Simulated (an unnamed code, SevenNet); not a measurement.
# How well does each level of theory give the equilibrium lattice constant a of 1T (CdI2-type) TiSe2?

Reference value: 3.536 Å (measured, temperature not stated, no zero-point or thermal correction; as tabulated in Björkman (2014), arXiv:1406.2436).

```json
[
 {"level (code)": "SevenNet-l3i5 (SevenNet)", "value (Å)": "3.547"},
 {"level (code)": "LDA (unnamed code)", "value (Å)": "3.438"},
 {"level (code)": "PBE (unnamed code)", "value (Å)": "3.539"},
 {"level (code)": "PBEsol (unnamed code)", "value (Å)": "[?]"},
 {"level (code)": "PBE-D3(BJ) (unnamed code)", "value (Å)": "3.482"},
 {"level (code)": "PBE-D4 (unnamed code)", "value (Å)": "[?]"},
 {"level (code)": "rVV10 (unnamed code)", "value (Å)": "[?]"},
 {"level (code)": "HSE06 (unnamed code)", "value (Å)": "3.547"},
 {"level (code)": "PBE0 (unnamed code)", "value (Å)": "3.554"}
]
```

Problem. What belongs in the gaps?

Solution. 
- PBEsol (unnamed code), value (Å): 3.472
- PBE-D4 (unnamed code), value (Å): 3.500
- rVV10 (unnamed code), value (Å): 3.581

Differences against the reference: SevenNet-l3i5 +0.31 %, LDA -2.77 %, PBE +0.08 %, PBEsol -1.81 %, PBE-D3(BJ) -1.53 %, PBE-D4 -1.02 %, rVV10 +1.27 %, HSE06 +0.31 %, PBE0 +0.51 %.

The reference's temperature isn't stated, so close values are not ranked against it. Off by more than 1.25 % (a bound picked here): LDA (-2.77 %), PBEsol (-1.81 %), PBE-D3(BJ) (-1.53 %), rVV10 (+1.27 %).

The measured value isn't corrected to a static lattice, so vibrations enter the comparison. A static lattice is as a rule a little smaller than the measured one.  LDA, PBE, PBEsol, HSE06, PBE0: the cell comes from a level without a dispersion term, which matters for the spacing of layers, chains or molecules. Cutoffs and k meshes differ between the levels. The unnamed code's density-functional and Hartree–Fock values are scalar-relativistic unless marked +SOC, with PAW data made under PBE.

Machine-learned potentials (SevenNet-l3i5) are trained on DFT data, which may include these solids.

Differences are worked out from the printed values.
